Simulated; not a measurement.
In plane-wave PAW PBE, BaTiO$_{3}$ in the cubic perovskite structure (Pm-3m) relaxes to a = 4.019 Å. Ba has 12 nearest neighbours from 2.84 Å (cuboctahedral); Ti has 6 nearest neighbours from 2.01 Å (octahedral). Against the elements it lies at -3.07 eV/atom, with no fitted shifts.

It is gapped at this level: 1.79 eV (indirect). The valence maximum lies at R and the conduction minimum at Γ. Gap from PBE with spin–orbit coupling: 1.77 eV.

The bulk modulus is 163 GPa.

Measured, for comparison: gap (eV) 3.20 [temperature not stated; as given in Yu-ichiro Matsushita, Kazuma Nakamura, Atsushi Oshiyama, Physical Review B (2011), arXiv:1104.2769] against 1.79 (1.77 with spin–orbit coupling); a (Å) 4.001 [high temperature; as given in Yubo Zhang, Jianwei Sun, John P. Perdew et al., Physical review. B. (2017), arXiv:1702.04817] against 4.019; B₀ (GPa) 162 [temperature not stated; as given in Yu-ichiro Matsushita, Kazuma Nakamura, Atsushi Oshiyama, Physical Review B (2011), arXiv:1104.2769] against 163. The calculation is for a static lattice.

This is a known high-temperature phase of the composition, computed here at zero pressure and temperature. The PBE relaxation kept the symmetry of its start; whether a distortion lowers the energy is not shown. No spin polarisation was allowed. The references are the lowest solids computed at this level, not always the standard phases (solids in place of the gases). Spin–orbit coupling is left out wherever it is not named.

Potentials: the earlier of the program's two PAW sets.
